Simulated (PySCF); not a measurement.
**B2PLYP/STO-6G run of BH3Cl− (SMILES [H][B-]([H])([H])Cl)**

What is the vertical ionisation energy of BH3Cl− at B2PLYP/STO-6G? The job is set up through a Python script.

The results are computed with PySCF 2.14.0.

10 further runs of the same task are left out: 1 that didn't finish, 9 set aside as unsound or not needed.

## (1) Starting point

BH3Cl−: 5 atoms, total charge -1, spin state singlet. SMILES: `[H][B-]([H])([H])Cl`. The coordinates come from a GFN2-xTB relaxation.

Bond lengths: B1–Cl2 1.875 Å, B1–H3 1.207 Å, B1–H4 1.208 Å, B1–H5 1.207 Å. Angles: Cl2–B1–H3 106.7°, Cl2–B1–H4 106.7°, Cl2–B1–H5 106.7°, H3–B1–H4 112.1°, H3–B1–H5 112.2°, H4–B1–H5 112.1°.

## (2) The energy at B2PLYP/STO-6G

File job.py:

```python
from pyscf import gto, dft, mp

mol = gto.M(
    atom='''
B   -0.001280   0.001630  -0.167010
Cl   0.013600  -0.021140   1.707330
H    1.152300   0.011380  -0.522240
H   -0.586640   1.005700  -0.497000
H   -0.577980  -0.997580  -0.521080
''',
    verbose=4,
    max_memory=1860,
    charge=-1,
    basis='sto-6g',
)

myscf = dft.RKS(mol, xc='0.53*HF + 0.47*B88, 0.73*LYP')
myscf.grids.level = 5
myscf.conv_tol = 1e-10
myscf.kernel()
if not myscf.converged:
    myscf = myscf.newton().run(myscf.mo_coeff, myscf.mo_occ)

pt = mp.MP2(myscf, frozen=6).run()
e_final = myscf.e_tot + 0.27 * pt.e_corr
print('PT2 part  %.8f' % (0.27 * pt.e_corr))
print('E(%s) = %.9f' % ('B2PLYP', e_final))
```

Launch:

```
$ OMP_NUM_THREADS=1 python job.py
```

The log of the run:

```text
PySCF version 2.14.0

[INPUT] num. atoms = 5
[INPUT] num. electrons = 26
[INPUT] charge = -1
[INPUT] spin (= nelec alpha-beta = 2S) = 0
[INPUT] symmetry False subgroup None
[INPUT] Mole.unit = angstrom
[INPUT] Symbol           X                Y                Z      unit          X                Y                Z       unit  Magmom
[INPUT]  1 B     -0.001280000000   0.001630000000  -0.167010000000 AA   -0.002418849439   0.003080253583  -0.315603160064 Bohr   0.0
[INPUT]  2 Cl     0.013600000000  -0.021140000000   1.707330000000 AA    0.025700275294  -0.039948810273   3.226386104254 Bohr   0.0
[INPUT]  3 H      1.152300000000   0.011380000000  -0.522240000000 AA    2.177531413336   0.021505083298  -0.986890571293 Bohr   0.0
[INPUT]  4 H     -0.586640000000   1.005700000000  -0.497000000000 AA   -1.108588933715   1.900497563475  -0.939193883909 Bohr   0.0
[INPUT]  5 H     -0.577980000000  -0.997580000000  -0.521080000000 AA   -1.092223905476  -1.885152987344  -0.984698488988 Bohr   0.0

nuclear repulsion = 42.1397214579777
number of shells = 11
number of NR pGTOs = 102
number of NR cGTOs = 17
basis = sto-6g
ecp = {}

******** <class 'pyscf.dft.rks.RKS'> ********
method = RKS
initial guess = minao
damping factor = 0
level_shift factor = 0
DIIS = <class 'pyscf.scf.diis.CDIIS'>
diis_start_cycle = 1
diis_space = 8
diis_damp = 0
SCF conv_tol = 1e-10
SCF conv_tol_grad = None
SCF max_cycles = 50
direct_scf = True
direct_scf_tol = 1e-13
XC library pyscf.dft.libxc version 7.0.0
    S. Lehtola, C. Steigemann, M. J.T. Oliveira, and M. A.L. Marques.,  SoftwareX 7, 1–5 (2018)
XC functionals = 0.53*HF + 0.47*B88, 0.73*LYP
    A. D. Becke.,  Phys. Rev. A 38, 3098 (1988)
    C. Lee, W. Yang, and R. G. Parr.,  Phys. Rev. B 37, 785 (1988)
    B. Miehlich, A. Savin, H. Stoll, and H. Preuss.,  Chem. Phys. Lett. 157, 200 (1989)
radial grids:
    Treutler-Ahlrichs [JCP 102, 346 (1995); DOI:10.1063/1.469408] (M4) radial grids

becke partition: Becke, JCP 88, 2547 (1988); DOI:10.1063/1.454033
pruning grids: <function nwchem_prune>
grids dens level: 5
symmetrized grids: False
atomic radii adjust function: <function treutler_atomic_radii_adjust>
small_rho_cutoff = 0
Set gradient conv threshold to 1e-05
Initial guess from minao.
tot grids = 156832
init E= -484.581810639087
  HOMO = -0.319855402049206  LUMO = 0.212366873299168  gap/eV = 14.48251
cycle= 1 E= -484.942323590657  delta_E= -0.361  |g|= 0.133  |ddm|= 2.22
  HOMO = 0.0222497335116524  LUMO = 0.642298102964285  gap/eV = 16.87238
cycle= 2 E= -484.952350857175  delta_E= -0.01  |g|= 0.0167  |ddm|= 0.328
  HOMO = 0.00317122576615849  LUMO = 0.638881084061156  gap/eV = 17.29855
cycle= 3 E= -484.952493680021  delta_E= -0.000143  |g|= 0.00284  |ddm|= 0.0369
  HOMO = 0.00379774458650583  LUMO = 0.637646685991824  gap/eV = 17.24791
cycle= 4 E= -484.952497517592  delta_E= -3.84e-06  |g|= 0.000941  |ddm|= 0.00673
  HOMO = 0.0039344039853874  LUMO = 0.638153255590468  gap/eV = 17.25797
cycle= 5 E= -484.952497832715  delta_E= -3.15e-07  |g|= 1.13e-05  |ddm|= 0.00144
  HOMO = 0.00393776409984827  LUMO = 0.638154718131574  gap/eV = 17.25792
cycle= 6 E= -484.952497832783  delta_E= -6.8e-11  |g|= 8.48e-07  |ddm|= 2.56e-05
  HOMO = 0.00393752209057073  LUMO = 0.63815457059915  gap/eV = 17.25792
Extra cycle  E= -484.952497832782  delta_E= 2.27e-13  |g|= 1.46e-07  |ddm|= 1.78e-06
converged SCF energy = -484.952497832782

******** <class 'pyscf.mp.mp2.RMP2'> ********
nocc = 7, nmo = 11
frozen orbitals 6
E(RMP2) = -485.009718047095  E_corr = -0.0572202143124177
E(SCS-RMP2) = -485.018733907064  E_corr = -0.0662360742811056
E_corr(same-spin) = -0.00280174949284117
E_corr(oppo-spin) = -0.0544184648195766
PT2 part  -0.01544946
E(B2PLYP) = -484.967947291
```

Run time: 2.6 s. Hardware: 1 thread of Arm Neoverse V1, shared host; peak memory 0.19 GiB.

## (3) Doublet neutral BH3Cl

File run.py:

```python
from pyscf import gto, dft, mp

mol = gto.M(
    atom=[
    ('B', (-0.001280, 0.001630, -0.167010)),
    ('Cl', (0.013600, -0.021140, 1.707330)),
    ('H', (1.152300, 0.011380, -0.522240)),
    ('H', (-0.586640, 1.005700, -0.497000)),
    ('H', (-0.577980, -0.997580, -0.521080)),
],
    verbose=3,
    charge=0,
    spin=1,
    max_memory=1860,
    basis='sto-6g',
)

calc0 = dft.UKS(mol, xc='0.53*HF + 0.47*B88, 0.73*LYP')
calc0.conv_tol = 1e-10
calc0.grids.level = 5
calc0.kernel()
if not calc0.converged:
    calc0 = calc0.newton().run(calc0.mo_coeff, calc0.mo_occ)

pt = mp.MP2(calc0, frozen=6).run()
e_tot = calc0.e_tot + 0.27 * pt.e_corr
print('PT2 part  %.8f' % (0.27 * pt.e_corr))
print('Final energy', e_tot)
```

Launch:

```
$ OMP_NUM_THREADS=1 python run.py
```

The log of the run:

```text
WARN: HOMO -0.319855402049205 >= LUMO -0.319855402049206

converged SCF energy = -484.879400359974  <S^2> = 0.75315418  2S+1 = 2.0031517
E(UMP2) = -484.948411709271  E_corr = -0.0690113492963492
E(SCS-UMP2) = -484.953915740326  E_corr = -0.0745153803520845
PT2 part  -0.01863306
Final energy -484.89803342428434
```

Wall time 9.9 s (1 thread of Arm Neoverse V1, shared host); peak memory 0.19 GiB.

## (4) What came out

Level: B2PLYP/STO-6G, 6 core orbitals frozen.

| quantity | value |
| --- | --- |
| singlet BH3Cl−: total energy | -484.96795 Eh |
| singlet BH3Cl−: HOMO energy (SCF part's orbitals) | 0.11 eV |
| singlet BH3Cl−: LUMO energy (SCF part's orbitals) | 17.37 eV |
| singlet BH3Cl−: HOMO–LUMO gap (to an unbound level, set by the basis) | 17.26 eV |
| doublet neutral BH3Cl: total energy | -484.89803 Eh |
| doublet neutral BH3Cl: dipole moment (SCF part) | 0.95 D |
| doublet neutral BH3Cl: HOMO energy (SCF part's orbitals) (highest over α and β) | -8.61 eV |
| doublet neutral BH3Cl: LUMO energy (SCF part's orbitals) (lowest over α and β) | -4.04 eV |
| doublet neutral BH3Cl: ⟨S²⟩ | 0.753 |
| vertical detachment energy (to the doublet neutral) | 1.902 eV |

In words: The vertical ionisation energy comes to 1.90 eV (44 kcal/mol). −ε(HOMO) before ionisation, -0.11 eV, is 2.01 eV below this ionisation energy. In a minimal basis such a difference can be off by several eV, whatever the method. Mulliken charges (singlet BH3Cl−) run from -0.50 on Cl2 to -0.01 on B1; they depend strongly on the basis. The HOMO (singlet BH3Cl−) lies at positive energy, 0.11 eV; only total energies tell whether the electron is bound.
